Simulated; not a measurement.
# SiH− (triplet): wave-function methods side by side at distance Si1–H2 = 1.256 Å, aug-cc-pVDZ, part 2 of 2

Gaussian basis; aug-cc-pVDZ, core rule «outside noble gas», up to 5 orbitals frozen. The steps go on from the part before.

## Step 9: CASSCF and MRCISD+Q, 4 electrons in 4 orbitals

in.yaml reads:

```yaml
crystal:
  periodic: [false, false, false]
  atoms:
    - {symbol: Si, position_ang: [0.000000, 0.000000, 0.000000]}
    - {symbol: H, position_ang: [0.000000, 0.000000, 1.256000]}
basis:
  gaussian: {orbitals: aug-cc-pVDZ}
total_charge: -1
magnetization: {spin_polarized: false, initial_magnetization: 2}
correlation: {method: fic_mrcisd_q, electrons: outside_noble_gas, active_space: {window: {electrons: 4, orbitals: 4}}}
```

Command:

```
$ dft run in.yaml --threads 1 --pin off --events-out ev --progress --plain --max-ram 2393MiB
```

Log, cut to the lines that bear on the results:

```text
Functional definition: HF
  name "HF"
  cite "Fock, Z. Phys. 61, 126 (1930) doi:10.1007/BF01340294"
  parent pbe
[...]
363 factors; integrals over basis functions are off by at most 1.3e-3 eV
[...]
mean field -7875.46809873 eV, -289.4181144443 hartree, gradient 8.3e-7 eV, S^2 2.000000; 0 other end points of the search recorded, 0 dependent functions left out
reference -7875.46809873 eV, -289.4181144443 hartree; 9, 7 occupied and 27, 29 virtual orbitals, 363 factors
state -7875.80581210 eV, -289.4305251819 hartree
contracted CI cycle   1: correlation 0.00000000 eV, 0.0000000000 hartree, residual 1.08e1 eV
contracted CI cycle   2: correlation -2.42430159 eV, -0.0890914402 hartree, residual 1.92e0 eV
contracted CI cycle   3: correlation -2.52621102 eV, -0.0928365426 hartree, residual 5.40e-1 eV
contracted CI cycle   4: correlation -2.53473853 eV, -0.0931499228 hartree, residual 1.63e-1 eV
[...]
contracted CI cycle   5: correlation -2.56919557 eV, -0.0944161956 hartree, residual 1.11e-1 eV
contracted CI cycle   6: correlation -2.56950706 eV, -0.0944276427 hartree, residual 4.57e-2 eV
contracted CI cycle   7: correlation -2.56955910 eV, -0.0944295552 hartree, residual 1.82e-2 eV
contracted CI cycle   8: correlation -2.56956710 eV, -0.0944298492 hartree, residual 7.48e-3 eV
contracted CI cycle   9: correlation -2.56956854 eV, -0.0944299020 hartree, residual 3.08e-3 eV
contracted CI cycle  10: correlation -2.56956876 eV, -0.0944299103 hartree, residual 1.23e-3 eV
contracted CI cycle  11: correlation -2.56956880 eV, -0.0944299118 hartree, residual 5.29e-4 eV
state -7875.78925691 eV, -289.4299167899 hartree; corrected -7878.56520783 eV, -289.5319311045 hartree
state -7875.78925691 eV, -289.4299167899 hartree; corrected -7878.56520783 eV, -289.5319311045 hartree
WARN: the results are in doubt because another end's mean lies 0.017 eV lower, and its corrected mean 0.033 eV higher
Total energy: -7878.56520783 eV, -289.5319311045 hartree
In doubt: another end's mean lies 0.017 eV lower, and its corrected mean 0.033 eV higher
```

Run time: 0.96 s. Hardware: 1 thread of Arm Neoverse V1, shared host.

From the report: 10 determinants; active occupations 1.99, 1.00, 1.00, 0.01. The program marks this result as in doubt; its last lines say why.

## Step 10: CASSCF and NEVPT2, 4 electrons in 4 orbitals

Edit in.yaml of step 9 so:

```diff
@@ -9,2 +9,2 @@
 magnetization: {spin_polarized: false, initial_magnetization: 2}
-correlation: {method: fic_mrcisd_q, electrons: outside_noble_gas, active_space: {window: {electrons: 4, orbitals: 4}}}
+correlation: {method: sc_nevpt2, electrons: outside_noble_gas, active_space: {window: {electrons: 4, orbitals: 4}}}
```

Launched as before.

Log, cut to the lines that bear on the results:

```text
Functional definition: HF
  name "HF"
  cite "Fock, Z. Phys. 61, 126 (1930) doi:10.1007/BF01340294"
  parent pbe
[...]
363 factors; integrals over basis functions are off by at most 1.3e-3 eV
[...]
mean field -7875.46809873 eV, -289.4181144443 hartree, gradient 8.3e-7 eV, S^2 2.000000; 0 other end points of the search recorded, 0 dependent functions left out
reference -7875.46809873 eV, -289.4181144443 hartree; 9, 7 occupied and 27, 29 virtual orbitals, 363 factors
state -7875.80581210 eV, -289.4305251819 hartree
state -7875.80581210 eV, -289.4305251819 hartree; corrected -7877.81744561 eV, -289.5044513499 hartree
state -7875.78925691 eV, -289.4299167899 hartree
state -7875.78925691 eV, -289.4299167899 hartree; corrected -7877.77533325 eV, -289.5029037490 hartree
state -7875.80581210 eV, -289.4305251819 hartree; corrected -7877.81744561 eV, -289.5044513499 hartree
the orbitals are reached from a further start. From the first start the search ends at -7875.78925666 eV, -289.4299167806 hartree
Total energy: -7877.81744561 eV, -289.5044513499 hartree
```

Wall time 0.57 s (1 thread of Arm Neoverse V1, shared host).

From the report: 10 determinants; active occupations 1.97, 1.00, 1.00, 0.03.

## Step 11: CASSCF and MRCISD+Q, 6 electrons in 5 orbitals

Edit in.yaml of step 10 so:

```diff
@@ -9,2 +9,2 @@
 magnetization: {spin_polarized: false, initial_magnetization: 2}
-correlation: {method: sc_nevpt2, electrons: outside_noble_gas, active_space: {window: {electrons: 4, orbitals: 4}}}
+correlation: {method: fic_mrcisd_q, electrons: outside_noble_gas, active_space: {window: {electrons: 6, orbitals: 5}, shells: [{species: H, l: s, shell: 1}, {species: Si, l: s, shell: 3}, {species: Si, l: p, shell: 3}]}}
```

Same command.

Log, cut to the lines that bear on the results:

```text
Functional definition: HF
  name "HF"
  cite "Fock, Z. Phys. 61, 126 (1930) doi:10.1007/BF01340294"
  parent pbe
[...]
598 factors; integrals over basis functions are off by at most 1.5e-7 eV
[...]
mean field -7875.46810987 eV, -289.4181148538 hartree, gradient 8.2e-7 eV, S^2 2.000000; 0 other end points of the search recorded, 0 dependent functions left out
reference -7875.46810987 eV, -289.4181148538 hartree; 9, 7 occupied and 27, 29 virtual orbitals, 598 factors
state -7875.85013195 eV, -289.4321539061 hartree
contracted CI cycle   1: correlation 0.00000000 eV, 0.0000000000 hartree, residual 1.05e1 eV
contracted CI cycle   2: correlation -2.40729672 eV, -0.0884665229 hartree, residual 2.22e0 eV
contracted CI cycle   3: correlation -2.51164162 eV, -0.0923011269 hartree, residual 5.69e-1 eV
contracted CI cycle   4: correlation -2.51896676 eV, -0.0925703209 hartree, residual 1.63e-1 eV
contracted CI cycle   5: correlation -2.51965407 eV, -0.0925955793 hartree, residual 5.08e-2 eV
contracted CI cycle   6: correlation -2.51972054 eV, -0.0925980219 hartree, residual 1.60e-2 eV
contracted CI cycle   7: correlation -2.51972696 eV, -0.0925982579 hartree, residual 4.97e-3 eV
contracted CI cycle   8: correlation -2.51972760 eV, -0.0925982815 hartree, residual 1.56e-3 eV
contracted CI cycle   9: correlation -2.51972766 eV, -0.0925982836 hartree, residual 4.66e-4 eV
state -7875.85013195 eV, -289.4321539061 hartree; corrected -7878.56138894 eV, -289.5317907629 hartree
Total energy: -7878.56138894 eV, -289.5317907629 hartree
Checks for a lower state left out: starts, orbital_swaps
```

Run time: 0.78 s. Hardware: 1 thread of Arm Neoverse V1, shared host.

From the report: 24 determinants; active occupations 1.99, 1.99, 1.00, 1.00, 0.02.

## Step 12: CASSCF and NEVPT2, 6 electrons in 5 orbitals

in.yaml reads:

```yaml
crystal:
  periodic: [false, false, false]
  atoms:
    - {symbol: Si, position_ang: [0.000000, 0.000000, 0.000000]}
    - {symbol: H, position_ang: [0.000000, 0.000000, 1.256000]}
basis:
  gaussian: {orbitals: aug-cc-pVDZ}
total_charge: -1
magnetization: {spin_polarized: false, initial_magnetization: 2}
correlation: {method: sc_nevpt2, electrons: outside_noble_gas, active_space: {window: {electrons: 6, orbitals: 5}, shells: [{species: H, l: s, shell: 1}, {species: Si, l: s, shell: 3}, {species: Si, l: p, shell: 3}]}}
```

Launched as before.

Log:

```text
Functional definition: HF
  name "HF"
  cite "Fock, Z. Phys. 61, 126 (1930) doi:10.1007/BF01340294"
  parent pbe
  exchange = exact_x
  correlation = 0
598 factors; integrals over basis functions are off by at most 1.5e-7 eV
mean field evaluation 1: about -7873.9533 eV, gradient 1.2e1 eV
mean field evaluation 2: about -7873.9537 eV, gradient 1.2e1 eV
mean field evaluation 4: about -7875.4462 eV, gradient 1.3e0 eV
mean field evaluation 8: about -7875.4681 eV, gradient 4.8e-4 eV
mean field -7875.46810987 eV, -289.4181148538 hartree, gradient 8.2e-7 eV, S^2 2.000000; 0 other end points of the search recorded, 0 dependent functions left out
reference -7875.46810987 eV, -289.4181148538 hartree; 9, 7 occupied and 27, 29 virtual orbitals, 598 factors
state -7875.85013195 eV, -289.4321539061 hartree
state -7875.85013195 eV, -289.4321539061 hartree; corrected -7877.74531452 eV, -289.5018005810 hartree
Total energy: -7877.74531452 eV, -289.5018005810 hartree
Checks for a lower state left out: starts, orbital_swaps
```

Run time: 0.51 s. Hardware: 1 thread of Arm Neoverse V1, shared host.

From the report: 24 determinants; active occupations 1.99, 1.99, 1.00, 1.00, 0.02.

## Step 13: Full CI

in.yaml reads:

```yaml
crystal:
  periodic: [false, false, false]
  atoms:
    - {symbol: Si, position_ang: [0.000000, 0.000000, 0.000000]}
    - {symbol: H, position_ang: [0.000000, 0.000000, 1.256000]}
basis:
  gaussian: {orbitals: aug-cc-pVDZ}
total_charge: -1
magnetization: {spin_polarized: false, initial_magnetization: 2}
correlation: {method: fci, electrons: outside_noble_gas}
```

The command is unchanged.

Log:

```text
Functional definition: HF
  name "HF"
  cite "Fock, Z. Phys. 61, 126 (1930) doi:10.1007/BF01340294"
  parent pbe
  exchange = exact_x
  correlation = 0
598 factors; integrals over basis functions are off by at most 1.5e-7 eV
mean field evaluation 1: about -7873.9533 eV, gradient 1.2e1 eV
mean field evaluation 2: about -7873.9537 eV, gradient 1.2e1 eV
mean field evaluation 4: about -7875.4462 eV, gradient 1.3e0 eV
mean field evaluation 8: about -7875.4681 eV, gradient 4.8e-4 eV
mean field -7875.46810987 eV, -289.4181148538 hartree, gradient 8.2e-7 eV, S^2 2.000000; 0 other end points of the search recorded, 0 dependent functions left out
mean field evaluation 16: about -7875.5740 eV, gradient 1.2e0 eV
5 core orbitals not correlated: weight in the atoms' cores, before any rotation towards them, 1.000 or more for the frozen orbitals, at most 0.000 for the correlated occupied ones
reference -7875.46810987 eV, -289.4181148538 hartree; 4, 2 occupied and 27, 29 virtual orbitals, 598 factors
state -7878.55403524 eV, -289.5315205193 hartree
Total energy: -7878.55403524 eV, -289.5315205193 hartree
```

Run time: 64 s. Hardware: 1 thread of Arm Neoverse V1, shared host; peak memory 0.65 GiB.

From the report: 5,037,396 determinants, symmetry A2.

## Step 14: How many determinants matter

Natural occupations of the FCI state about the gap (report; correlated orbitals 1 to 10): 1.956, 1.910, 0.981, 0.981, 0.032, 0.018, 0.018, 0.018, 0.015, 0.015. The count of effectively unpaired electrons, Σ n²(2 − n)², is 2.05; a single determinant of this spin has 2.

## Step 15: Misses and costs

The yardstick is full CI for this spin, exact in this basis with these frozen cores. Rows without a time are mean-field rows or come out of runs for another level: lower rungs of the coupled-cluster runs, CASSCF and MRCISD of the multireference runs, or the Hartree-Fock search.

Differences are taken before rounding.

| method | energy from the lowest ROHF (meV) | from FCI (meV) | time |
| --- | --- | --- | --- |
| ROHF | 0.0 | +3085.9 |  |
| UHF | -150.3 | +2935.7 |  |
| RMP2 | -2393.5 | +692.4 |  |
| UMP2 | -2357.6 | +728.3 |  |
| CISD | -2872.4 | +213.6 | 0.81 s |
| RCCSD | -2971.9 | +114.0 |  |
| UCCSD | -2976.4 | +109.6 |  |
| RCCSD(T) | -3058.8 | +27.1 | 0.78 s |
| UCCSD(T) | -3059.0 | +27.0 | 0.78 s |
| BCCD(T) | -3059.0 | +26.9 | 0.9 s |
| RCCSDT | -3080.9 | +5.0 |  |
| UCCSDT | -3081.4 | +4.5 |  |
| RCCSDT(Q) | -3085.0 | +1.0 | 4 s |
| UCCSDT(Q) | -3085.2 | +0.7 | 3.9 s |
| CASSCF pair | -337.7 | +2748.2 |  |
| NEVPT2 pair | -2349.3 | +736.6 | 0.57 s |
| CASSCF valence | -382.0 | +2703.9 |  |
| NEVPT2 valence | -2277.2 | +808.7 | 0.51 s |
| MRCISD valence | -2901.8 | +184.2 |  |
| MRCISD+Q valence | -3093.3 | -7.4 | 0.78 s |
| FCI | -3085.9 | 0 | 64 s |

Among the levels timed on like hardware and quicker than the yardstick, those that no quicker one beats, quickest first: NEVPT2 valence (0.51 s, +808.7 meV); NEVPT2 pair (0.57 s, +736.6 meV); MRCISD+Q valence (0.78 s, -7.4 meV); UCCSDT(Q) (3.9 s, +0.7 meV). Runs this short are mostly start-up, so their order is noise.

Not comparable, so not listed: CASSCF and MRCISD+Q, 4 electrons in 4 orbitals (they don't share determinant, frozen orbitals or solution with the rows shown, or repeat one).

## Step 16: Results

This closing draws on all 2 parts.

```
                         quantity                                                                                value
          FCI from the ROHF energy                                                                           -3.0859 eV
                    RMP2 from FCI                                                                           +692.4 meV
                    UMP2 from FCI                                                                           +728.3 meV
                   RCCSD from FCI                                                                           +114.0 meV
                RCCSD(T) from FCI                                                                            +27.1 meV
                UCCSD(T) from FCI                                                                            +27.0 meV
               RCCSDT(Q) from FCI                                                                             +1.0 meV
               UCCSDT(Q) from FCI                                                                             +0.7 meV
             NEVPT2 pair from FCI                                                                           +736.6 meV
          NEVPT2 valence from FCI                                                                           +808.7 meV
        MRCISD+Q valence from FCI                                                                             -7.4 meV
levels within 1 kcal/mol (43 meV)  RCCSD(T), UCCSD(T), BCCD(T), RCCSDT, UCCSDT, RCCSDT(Q), UCCSDT(Q), MRCISD+Q valence
                    T1 diagnostic                                                                                0.022
   effectively unpaired electrons                                                                                 2.05
```

What this shows: RCCSD(T) misses by +27.1 meV, 0.9 % of the correlation energy. MRCISD+Q valence falls below full CI: the +Q correction isn't variational, and the cores differ from full CI's. One determinant dominates. Of the multireference levels listed MRCISD+Q valence comes nearest in total energy (-7.4 meV), which doesn't show that its space is the better one. These misses are within one basis, not against nature; the frozen cores of restricted and unrestricted runs differ, which can shift their rows.

Levels on UHF freeze UHF's core orbitals, full CI those of ROHF, so the U rows can settle a little off it for that reason alone.

With open shells the CI space here admits some higher excitations, so it is larger than plain CISD.
